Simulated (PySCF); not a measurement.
# P2 (diphosphorus) at FCI/STO-6G

Aim: the vertical ionisation energy of P2 (diphosphorus) at FCI/STO-6G, from 2 runs. 

The calculation is run with PySCF 2.14.0.

21 further runs of the same task are left out: 10 that didn't finish, 11 set aside as unsound or not needed.

**The experiment to reproduce.**

NIST CCCBDB quotes, for the gas: vertical ionisation energy 10.62 eV.

The runs below are set against these values where they give the same quantity.

## (1) The molecule

P2 has 2 atoms, charge 0, and is taken as a singlet. SMILES: `P#P`. The bond length is the measured one.

Bond lengths: P1–P2 1.893 Å.

## (2) The energy at FCI/STO-6G

File run.py:

```python
from pyscf import gto, mcscf
from pyscf import fci

mol = gto.M(
    atom='''
P    0.000000   0.000000   0.000000
P    0.000000   0.000000   1.893400
''',
    verbose=3,
    charge=0,
    basis='sto-6g',
    max_memory=1860,
)

calc0 = mol.RHF()
calc0.conv_tol = 1e-10
calc0.kernel()
if not calc0.converged:
    calc0 = calc0.newton().run(calc0.mo_coeff, calc0.mo_occ)

cas = mcscf.CASCI(calc0, calc0.mo_coeff.shape[-1] - 10, (mol.nelec[0] - 10, mol.nelec[1] - 10))  # full CI above the frozen core
cas.fcisolver = fci.direct_spin0.FCI(mol)  # even spin states alone
cas.kernel()
print('<S^2> = %.4f' % cas.fcisolver.spin_square(cas.ci, cas.ncas, cas.nelecas)[0])
etot = cas.e_tot
print('E(%s) = %.9f' % ('FCI', etot))
```

Started as:

```bash
$ OMP_NUM_THREADS=1 python run.py
```

Log:

```text
converged SCF energy = -678.997577355454
CASCI E = -679.146799213819  E(CI) = -19.4525180405454  S^2 = 0.0000000
<S^2> = 0.0000
E(FCI) = -679.146799214
```

Run time: 0.96 s. Hardware: 1 thread of Arm Neoverse V1, shared host; peak memory 0.12 GiB.

## (3) The doublet cation at the same level

File input.py:

```python
from pyscf import gto, scf, mcscf

mol = gto.M(
    atom='''
P    0.000000   0.000000   0.000000
P    0.000000   0.000000   1.893400
''',
    max_memory=1860,
    charge=1,
    basis='sto-6g',
    verbose=3,
    spin=1,
)

mf = scf.ROHF(mol)
mf.conv_tol = 1e-10
mf.kernel()
if not mf.converged:
    mf = mf.newton().run(mf.mo_coeff, mf.mo_occ)

cas = mcscf.CASCI(mf, mf.mo_coeff.shape[-1] - 10, (mol.nelec[0] - 10, mol.nelec[1] - 10))  # full CI above the frozen core
cas.fix_spin_(ss=0.75)
cas.kernel()
e_tot = cas.e_tot
print('Final energy', e_tot)
```

Started as:

```bash
$ OMP_NUM_THREADS=1 python input.py
```

Log:

```text
converged SCF energy = -678.787386722325
CASCI E = -678.904658107204  E(CI) = -19.2054429892645  S^2 = 0.7500000
Final energy -678.9046581072045
```

It took 1 s on 1 thread of Arm Neoverse V1, shared host; peak memory 0.12 GiB.

## (4) Outcome

Level: FCI/STO-6G, 10 core orbitals frozen.

| quantity | value |
| --- | --- |
| singlet P2: total energy | -679.14680 Eh |
| singlet P2: dipole moment (Hartree–Fock density) | 0.00 D |
| singlet P2: HOMO energy (Hartree–Fock orbitals) | -5.77 eV |
| singlet P2: LUMO energy (Hartree–Fock orbitals) | 6.33 eV |
| singlet P2: HOMO–LUMO gap (Hartree–Fock orbitals) | 12.10 eV |
| singlet P2: correlation energy (10 core orbitals frozen) | -149.2 mEh |
| doublet cation: total energy | -678.90466 Eh |
| doublet cation: correlation energy (10 core orbitals frozen) | -117.3 mEh |
| vertical ionisation energy (to the doublet cation) | 6.589 eV |

The vertical ionisation energy comes to 6.59 eV (636 kJ/mol). The measured vertical value is 10.62 eV (NIST CCCBDB): this level is 4.03 eV (38 %) too low. In a minimal basis such a difference can be off by several eV, whatever the method.
